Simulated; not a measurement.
# BSiP (triplet): inputs that go wrong at a displaced geometry (v2)

3 inputs are run for BSiP (triplet) as typed; the log has to tell whether the result can be used and what must change.

The runs use an electronic-structure code, Gaussian basis; the settings change from run to run.

24 further runs of the same task are left out: 1 for a known fault of the program, 10 that didn't finish, 13 set aside as unsound or not needed. Runs told in other sessions of the task aren't counted.

### 1 The system

The geometry is a PBE0/def2-TZVP stationary point (not a proven minimum) with its atoms shifted at random (size 0.100 Å).

3 atoms, charge 0, spin multiplicity 3.

Atoms are counted from 1 here; the program's logs count them from 0.

Bond lengths: B1–Si2 1.857 Å, Si2–P3 2.016 Å. Angles: B1–Si2–P3 172.6°.

### 2 Attempt 1

The input, in.yaml:

```yaml
crystal:
  periodic: [false, false, false]
  atoms:
    - {symbol: B, position_ang: [0.084376, 0.005225, 1.904698]}
    - {symbol: Si, position_ang: [-0.080498, 0.013599, 0.054991]}
    - {symbol: P, position_ang: [-0.003878, -0.018825, -1.959689]}
basis:
  gaussian: {orbitals: STO-3G}
correlation: {active_space: {window: {electrons: 4, orbitals: 4}}}
scf: {lower_state_search: full}
magnetization: {spin_polarized: true, initial_magnetization: 2}
```

On the command line:

```console
$ dft run in.yaml --threads 1 --pin off --events-out ev --progress --plain --max-ram 2393MiB
```

Output:

```text
Error: invalid value for `correlation.active_space`: it starts from restricted Hartree–Fock orbitals; set hamiltonian.xc: hf without magnetization.spin_polarized
```

It took 0.03 s on 1 thread of Arm Neoverse V1, shared host.

What is wrong: The run was refused. An active space is asked on unrestricted orbitals. To mend it, drop spin_polarized: true.

### 3 Attempt 2

The input, in.yaml:

```yaml
crystal:
  periodic: [false, false, false]
  atoms:
    - {symbol: B, position_ang: [0.084376, 0.005225, 1.904698]}
    - {symbol: Si, position_ang: [-0.080498, 0.013599, 0.054991]}
    - {symbol: P, position_ang: [-0.003878, -0.018825, -1.959689]}
basis:
  gaussian: {orbitals: 6-31G}
magnetization: {spin_polarized: false, initial_magnetization: 6}
correlation: {method: ccsd, electrons: outside_noble_gas}
output: {forces: true}
```

Same command.

Output, shortened:

```text
Functional definition: HF
  name "HF"
  cite "Fock, Z. Phys. 61, 126 (1930) doi:10.1007/BF01340294"
  parent pbe
[...]
406 factors; integrals over basis functions are off by at most 9.7e-5 eV
[...]
mean field -17795.33493026 eV, -653.9664965758 hartree, gradient 8.5e-6 eV, S^2 12.000000; 16 other end points of the search recorded, 0 dependent functions left out
[...]
determinant -17795.33493026 eV, -653.9664965758 hartree, with singles and doubles -17797.89817317 eV, -654.0606940153 hartree
determinant -17795.09389685 eV, -653.9576387614 hartree, with singles and doubles -17797.66498033 eV, -654.0521243367 hartree
determinant -17794.13935068 eV, -653.9225598366 hartree, with singles and doubles -17797.08672963 eV, -654.0308740153 hartree
determinant -17793.25784708 eV, -653.8901651768 hartree, with singles and doubles -17796.11502026 eV, -653.9951643547 hartree
[...]
determinant -17795.09389685 eV, -653.9576387614 hartree, with singles and doubles -17797.66499547 eV, -654.0521248931 hartree
11 core orbitals not correlated: weight in the atoms' cores, before any rotation towards them, 1.000 or more for the frozen orbitals, at most 0.000 for the correlated occupied ones
reference -17795.33493026 eV, -653.9664965758 hartree; 9, 3 occupied and 15, 21 virtual orbitals, 406 factors
second order -1.83352866 eV of doubles, -0.06103324 eV of singles
cycle   1  -2.56608226 eV  change    1.9e-6 eV  update   3.7e-6
[...]
cycle   7  -2.56608297 eV  change    8.9e-8 eV  update   7.8e-8
[...]
Total energy: -17797.90101323 eV, -654.0607983857 hartree
Atom 0 at     0.084376     0.005225     1.904698 Å, force     1.557994    -0.225088     2.775726 eV/Å
Atom 1 at    -0.080498     0.013599     0.054991 Å, force    -3.110982     0.568204     6.420117 eV/Å
Atom 2 at    -0.003878    -0.018825    -1.959689 Å, force     1.552988    -0.343116    -9.195843 eV/Å
Dipole moment:     0.149009    -0.026099    -0.195041 e Å
```

Run time: 4.4 s. Hardware: 1 thread of Arm Neoverse V1, shared host.

What is wrong: The run converged, which proves nothing about the input. Far too many unpaired electrons are asked for. Its energy belongs to the state of multiplicity 7, not to the triplet that was meant. Cure: set initial_magnetization to that of the wanted state.

### 4 Attempt 3

The input, in.yaml:

```yaml
crystal:
  periodic: [false, false, false]
  atoms:
    - {symbol: B, position_ang: [0.084376, 0.005225, 1.904698]}
    - {symbol: Si, position_ang: [-0.080498, 0.013599, 0.054991]}
    - {symbol: P, position_ang: [-0.003878, -0.018825, -1.959689]}
basis:
  gaussian: {orbitals: cc-pVDZ, point_charges: [{charge: 0.50, position_ang: [2.635, 0.950, -0.228]}]}
magnetization: {spin_polarized: false, initial_magnetization: 2}
correlation: {method: sc_nevpt2, electrons: valence, active_space: {window: {electrons: 2, orbitals: 3}, states: [{multiplicity: 3, weights: [1, 0.5]}], root: 0}}
scf: {lower_state_search: off}
scf: {max_iter: 3}
output: {forces: true}
```

The command is unchanged.

Output:

```text
Error: YAML parse error: error: line 12 column 1: duplicate mapping key: scf, set DuplicateKeyPolicy in Options if acceptable
  --> <input>:12:1
   |
10 | correlation: {method: sc_nevpt2, electrons: valence, active_space…
11 | scf: {lower_state_search: off}
12 | scf: {max_iter: 3}
   | ^ duplicate mapping key: scf, set DuplicateKeyPolicy in Options if acceptable
13 | output: {forces: true}
   |
```

Run time: 0.03 s. Hardware: 1 thread of Arm Neoverse V1, shared host.

Diagnosis: Nothing was computed: the input was turned down at the start. Its message: «line 12 column 1: duplicate mapping key: scf, set DuplicateKeyPolicy in Options if acceptable» A key or section stands twice in the input, which the reader refuses. Fix: merge the two into one block.

### 5 Summary

| attempt | level | ended | cause | time |
| --- | --- | --- | --- | --- |
| 1 | CASSCF(4,4)/STO-3G | refused | an active space is asked on unrestricted orbitals | 0.03 s |
| 2 | CCSD on ROHF/6-31G | converged | far too many unpaired electrons are asked for | 4.4 s |
| 3 | NEVPT2(2,3)/cc-pVDZ | refused | a key or section stands twice in the input, which the reader refuses | 0.03 s |

2 refused, 1 converged. The input that converges on a wrong geometry or spin is the dangerous one: no error points at it, so geometry and ⟨S²⟩ have to be checked.
